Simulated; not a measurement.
Be$_{2}$C (fluorite or antifluorite type, space group No. 225), plane-wave PAW PBE, all energies at zero smearing, with the estimated change up to a 700 eV cutoff added, with one set of potentials and settings (totals compare only within such a set). Cell of 3 atoms (2 Be, 1 C): -437.176 eV.

```csv
element,reference phase,E (eV/atom)
Be,"P6_3/mmc, 2 atoms in the cell",-92.7620
C,"P6_3/mmc, 4 atoms in the cell",-250.9479
```

Formation energy per atom, worked out: (-437.176 − 2×(-92.7620) − 1×(-250.9479))/3 = -0.235 eV/atom (-23 kJ per mol of atoms), at 0 K, without zero-point energy or fitted corrections.

Measured, for comparison: ΔH_f (eV/atom) -0.31 [room temperature; 298 K; sources disagree; as given in Amanda Wang, Ryan Kingsbury, Matthew McDermott et al., Scientific Reports (2021), doi:10.1038/s41598-021-94550-5] against -0.23. The calculation is for a static lattice.

Space group Fm-3m (fluorite or antifluorite type). The cell was relaxed with PBE under the symmetry of its start. The references are the lowest solids computed at this level, not always the standard phases.

Potentials: the later of the program's two PAW sets.
